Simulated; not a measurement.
With the unnamed program at the PBE level (PAW), Ca in the fcc (Cu type) structure (Fm-3m) relaxes to a = 5.526 Å. Ca has 12 nearest neighbours from 3.91 Å (cuboctahedral).

Electronic character: metallic (no gap).

Measured, for comparison: a (Å) 5.553 [static lattice; 0 K; as given in Gábor I. Csonka, John P. Perdew, Adrienn Ruzsinszky et al., Physical Review B (2009), arXiv:0903.4037] against 5.526. The calculation is for a static lattice.

The cell was relaxed with PBE under the symmetry of its start.

Potentials: the later of the program's two PAW sets.
